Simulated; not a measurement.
# PH2+ (singlet): inputs that go wrong at distance P1–H3 = 4.902 Å

2 inputs are run for PH2+ (singlet) as typed; the log has to tell whether the result can be used and what must change.

Method: the settings change from run to run; program: unnamed code, Gaussian basis.

9 further runs of the same task are left out: 9 that didn't finish. Runs told in other sessions of the task aren't counted.

## (1) What is computed

The geometry derives from a PBE0/def2-TZVP stationary point (not a proven minimum). One bond is set to the value named and the two fragments are kept rigid.

3 atoms, charge 1, spin multiplicity 1.

Atoms are counted from 1 here; the program's logs count them from 0.

Bond lengths: P1–H2 1.429 Å.

## (2) Input 1

Input file in.yaml:

```yaml
crystal:
  periodic: [false, false, false]
  atoms:
    - {symbol: P, position_ang: [0.000000, -0.134725, -0.076139]}
    - {symbol: H, position_ang: [0.000000, 0.860670, -1.101695]}
    - {symbol: H, position_ang: [0.000000, 3.279395, 3.441444]}
basis:
  gaussian: {orbitals: STO-3G}
total_charge: 1
magnetization: {spin_polarized: false}
correlation: {method: afqmc, electrons: outside_noble_gas}
```

Launch:

```bash
$ dft run in.yaml --threads 1 --pin off --events-out ev --progress --plain --max-ram 2393MiB
```

The program printed:

```text
Error: YAML parse error: error: line 11 column 23: unknown variant `afqmc`, expected one of mp2, rpa, ccsd, ccsd_t, bccd, bccd_t, ccsdt, ccsdt_q, ccsdt_q_b, ccsdtq, fci, sc_nevpt2, fic_nevpt4_sd, fic_mrcisd_q, fic_mrcisd_q_relaxed
  --> <input>:11:23
   |
 9 | total_charge: 1
10 | magnetization: {spin_polarized: false}
11 | correlation: {method: afqmc, electrons: outside_noble_gas}
   |                       ^ unknown variant `afqmc`, expected one of mp2, rpa, ccsd, ccsd_t, bccd, bccd_t, ccsdt, ccsdt_q, ccsdt_q_b, ccsdtq, fci, sc_nevpt2, fic_nevpt4_sd, fic_mrcisd_q, fic_mrcisd_q_relaxed
```

It took 0.03 s on 1 thread of Arm Neoverse V2, shared host.

**Diagnosis.** The run was refused. The method's name isn't one that the program knows. Fix: name one from the list in the message.

## (3) Input 2

Input file in.yaml:

```yaml
crystal:
  periodic: [false, false, false]
  atoms:
    - {symbol: P, position_ang: [0.000000, -0.134725, -0.076139]}
    - {symbol: H, position_ang: [0.000000, 0.860670, -1.101695]}
    - {symbol: H, position_ang: [0.000000, 3.279395, 3.441444]}
basis:
  gaussian: {orbitals: cc-pVDZ}
total_charge: 1
correlation: {active_space: {ras: {orbitals: [3, 0, 20], electrons: 7, max_holes: 2, max_particles: 2}, fixed_orbitals: true}}
```

Launched as before.

The program printed:

```text
Functional definition: HF
  name "HF"
  cite "Fock, Z. Phys. 61, 126 (1930) doi:10.1007/BF01340294"
  parent pbe
  exchange = exact_x
  correlation = 0
280 factors; integrals over basis functions are off by at most 6.5e-4 eV
mean field evaluation 1: about -9284.5263 eV, gradient 1.1e1 eV
mean field evaluation 2: about -9284.5274 eV, gradient 1.1e1 eV
mean field evaluation 4: about -9285.1884 eV, gradient 5.4e0 eV
mean field evaluation 8: about -9285.8967 eV, gradient 8.3e0 eV
mean field evaluation 16: about -9286.3766 eV, gradient 2.8e-6 eV
mean field evaluation 32: about -9284.8813 eV, gradient 1.7e0 eV
mean field -9286.37658237 eV, -341.2680448699 hartree, gradient 2.8e-6 eV, S^2 0.000000; 3 other end points of the search recorded, 0 dependent functions left out
reference -9286.37658237 eV, -341.2680448699 hartree; 8, 8 occupied and 20, 20 virtual orbitals, 280 factors
Error: 7 electrons in 23 orbitals form no window around the highest filled level of the reference
```

Wall time 0.12 s (1 thread of Arm Neoverse V2, shared host).

What is wrong: The run stopped with an error. The electron count of the restricted space is wrong. Fix: count the correlated electrons again.

## (4) How the runs ended

| input | level | ended | cause | time |
| --- | --- | --- | --- | --- |
| 1 | 'afqmc'/STO-3G | refused | the method's name isn't one that the program knows | 0.03 s |
| 2 | CISD/cc-pVDZ | stopped by an error | the electron count of the restricted space is wrong | 0.12 s |

1 refused, 1 stopped by an error.
